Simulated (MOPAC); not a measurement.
MOPAC input (AM1):

```
AM1 FORCE THERMO(298,298) PRECISE LET UHF MS=0.5 GEO-OK AUX(PRECISION=9) THREADS=1
C2H3O2

C    -0.14901715 1    0.04448760 1    0.00022087 1
O     0.16185170 1    1.34118167 1   -0.01294533 1
O    -1.34465594 1   -0.26463688 1    0.00799218 1
C     1.03011926 1   -0.87810414 1    0.00376166 1
H     1.99167306 1   -0.31193809 1   -0.00539707 1
H     0.97918358 1   -1.51467799 1    0.92117177 1
H     0.97164051 1   -1.53136950 1   -0.90139167 1
```

Output:

```
 *******************************************************************************
 **                                                                           **
 **                              MOPAC v23.2.5                                **
 **                                                                           **
 *******************************************************************************
 ** MOPAC's Digital Object Identifier: https://doi.org/10.5281/zenodo.6511958 **
 **                                                                           **
 ** Please cite the open-source release paper for use of this MOPAC version:  **
 ** J. E. Moussa and J. J. P. Stewart (2026)                                  **
 ** MOPAC: An open-source semiempirical molecular orbital program             **
 ** J. Open Source Softw., 11(119), 8025, https://doi.org/10.21105/joss.08025 **
 *******************************************************************************

                              AM1 CALCULATION RESULTS

 *******************************************************************************
 *  AM1        - The AM1 Hamiltonian to be used
 *  GEO-OK     - OVERRIDE INTERATOMIC DISTANCE AND OTHER SAFETY CHECKS
 *  UHF        - UNRESTRICTED HARTREE-FOCK CALCULATION
 *  MS=        - IN MECI, MAGNETIC COMPONENT OF SPIN =  0.5
 *  LET        - OVERRIDE SOME SAFETY CHECKS
 *  PRECISE    - TIGHTER CRITERIA TO BE USED
 *  FORCE      - FORCE CALCULATION SPECIFIED
 *  AUX        - OUTPUT AUXILIARY INFORMATION
 *  THERMO     - THERMODYNAMIC QUANTITIES TO BE CALCULATED
 *******************************************************************************
AM1 FORCE THERMO(298,298) PRECISE LET UHF MS=0.5 GEO-OK AUX(PRECISION=9) THREADS=1
 C2H3O2

   ATOM   CHEMICAL          X               Y               Z
  NUMBER   SYMBOL      (ANGSTROMS)     (ANGSTROMS)     (ANGSTROMS)

     1       C         -0.14901715  *   0.04448760  *   0.00022087  *
     2       O          0.16185170  *   1.34118167  *  -0.01294533  *
     3       O         -1.34465594  *  -0.26463688  *   0.00799218  *
     4       C          1.03011926  *  -0.87810414  *   0.00376166  *
     5       H          1.99167306  *  -0.31193809  *  -0.00539707  *
     6       H          0.97918358  *  -1.51467799  *   0.92117177  *
     7       H          0.97164051  *  -1.53136950  *  -0.90139167  *

          CARTESIAN COORDINATES

    NO.       ATOM           X           Y           Z

     1         C         -0.1490      0.0445      0.0002
     2         O          0.1619      1.3412     -0.0129
     3         O         -1.3447     -0.2646      0.0080
     4         C          1.0301     -0.8781      0.0038
     5         H          1.9917     -0.3119     -0.0054
     6         H          0.9792     -1.5147      0.9212
     7         H          0.9716     -1.5314     -0.9014

  H: (AM1): M.J.S. DEWAR ET AL, J. AM. CHEM. SOC. 107 3902-3909 (1985)
  C: (AM1): M.J.S. DEWAR ET AL, J. AM. CHEM. SOC. 107 3902-3909 (1985)
  O: (AM1): M.J.S. DEWAR ET AL, J. AM. CHEM. SOC. 107 3902-3909 (1985)

           Empirical Formula: C2 H3 O2  =     7 atoms

      MOLECULAR POINT GROUP   :   Cs

[...]
 REDUCED MASS        0.8083         C 1 -- C 4         +13.5% ( 40.9%)     99.7%
 EFFECTIVE MASS      3.2259
 FORCE CONSTANT      0.9432

 VIBRATION         11    7A'         ATOM PAIR     ENERGY CONTRIBUTION    RADIAL
 FREQUENCY          1501.09         C 1 -- O 2         +50.8% ( 92.2%)     95.8%
 TRANSITION DIPOLE   1.7085         C 1 -- C 4         +23.8% ( 63.0%)     54.8%
 TRAVEL (Ang.)       0.0898         C 1 -- O 3         +22.5% ( 61.4%)      1.3%
 REDUCED MASS        5.5762         C 4 -- H 6          +1.3% ( 14.5%)     16.8%
 EFFECTIVE MASS     12.4576
 FORCE CONSTANT      7.4029

 VIBRATION         12    8A'         ATOM PAIR     ENERGY CONTRIBUTION    RADIAL
 FREQUENCY          2036.13         C 1 -- O 3         +54.2% ( 98.8%)    100.0%
 TRANSITION DIPOLE   4.5832         C 1 -- C 4         +22.8% ( 64.1%)     41.6%
 TRAVEL (Ang.)       0.0700         C 1 -- O 2         +22.6% ( 63.8%)     29.4%
 REDUCED MASS        6.7506         C 4 -- H 5          +0.2% (  5.5%)     98.1%
 EFFECTIVE MASS     13.3793
 FORCE CONSTANT     16.4894

 VIBRATION         13    5A"         ATOM PAIR     ENERGY CONTRIBUTION    RADIAL
 FREQUENCY          3056.52         C 4 -- H 6         +49.1% ( 72.2%)     97.6%
 TRANSITION DIPOLE   0.4426         C 4 -- H 7         +49.1% ( 72.2%)     97.6%
 TRAVEL (Ang.)       0.2088         C 1 -- C 4          +0.9% (  9.9%)      0.0%
 REDUCED MASS        0.5060         C 4 -- H 5          +0.9% (  9.6%)      0.0%
 EFFECTIVE MASS      1.4822
 FORCE CONSTANT      2.7851

 VIBRATION         14    9A'         ATOM PAIR     ENERGY CONTRIBUTION    RADIAL
 FREQUENCY          3069.02         C 4 -- H 5         +58.0% ( 78.5%)     99.3%
 TRANSITION DIPOLE   0.3678         C 4 -- H 6         +20.5% ( 46.7%)     87.4%
 TRAVEL (Ang.)       0.2216         C 4 -- H 7         +20.5% ( 46.7%)     87.4%
 REDUCED MASS        0.4474         C 1 -- C 4          +1.0% ( 10.3%)      0.0%
 EFFECTIVE MASS      1.4922
 FORCE CONSTANT      2.4826

 VIBRATION         15   10A'         ATOM PAIR     ENERGY CONTRIBUTION    RADIAL
 FREQUENCY          3150.67         C 4 -- H 5         +41.4% ( 62.0%)     97.5%
 TRANSITION DIPOLE   0.2785         C 4 -- H 6         +29.2% ( 52.1%)     95.6%
 TRAVEL (Ang.)       0.2527         C 4 -- H 7         +29.2% ( 52.1%)     95.6%
 REDUCED MASS        0.3352         C 1 -- C 4          +0.2% (  4.6%)     98.3%
 EFFECTIVE MASS      1.1225
 FORCE CONSTANT      1.9606

      SYMMETRY NUMBER FOR POINT-GROUP Cs  =  1

          SYSTEM IS A GROUND STATE

 C2H3O2

          MOLECULE IS NOT LINEAR

          THERE ARE 15 GENUINE VIBRATIONS IN THIS SYSTEM
          THIS THERMODYNAMICS CALCULATION IS LIMITED TO
          MOLECULES WHICH HAVE NO INTERNAL ROTATIONS

                    CALCULATED THERMODYNAMIC PROPERTIES
                                          *
   TEMP. (K)   PARTITION FUNCTION   H.O.F.    ENTHALPY  HEAT CAPACITY ENTROPY
                                   KCAL/MOL   CAL/MOLE    CAL/K/MOL  CAL/K/MOL

 298.00  VIB.     0.6501D+01                  1030.6525     7.0970     7.1785
         ROT.     0.3448D+05                   888.2803     2.9808    23.7436
         INT.     0.2242D+06                  1918.9328    10.0778    30.9221
         TRA.     0.4386D+27                  1480.4672     4.9680    38.1452
         TOT.                      -44.112    3399.4000    15.0459    69.0674

   *: NOTE: HEATS OF FORMATION ARE RELATIVE TO THE
            ELEMENTS IN THEIR STANDARD STATE AT 298K
              (=  Standard Enthalpy of Formation).

            Hvib:  Zero-point energy is not included.
                   frequencies of less than zero cm-1 are not included.
            Hrot = (3/2)RT
            Htra = (3/2)RT + pV = (5/2)RT

            Heat capacity is Cp, not Cv

          For more information, see: HTTP://OpenMOPAC.net/Manual/thermochemistry.html

           FORCE CONSTANT IN CARTESIAN COORDINATES (Millidynes/A)

    ATOM   CHEMICAL       X               Y               Z
   NUMBER   SYMBOL  FORCE CONSTANT  FORCE CONSTANT  FORCE CONSTANT

      1       C       12.463317       16.463751        2.908385
      2       O       10.062003        0.886500        0.215506
      3       O        4.959378       13.582637        0.340828
      4       C        8.283869        8.649199        7.749109
      5       H        2.926601        3.212244        0.637289
      6       H        2.165767        0.757696        3.721599
      7       H        2.165682        0.757669        3.721711

 **********************
 *                    *
 * JOB ENDED NORMALLY *
 *                    *
 **********************

 == MOPAC DONE ==
```
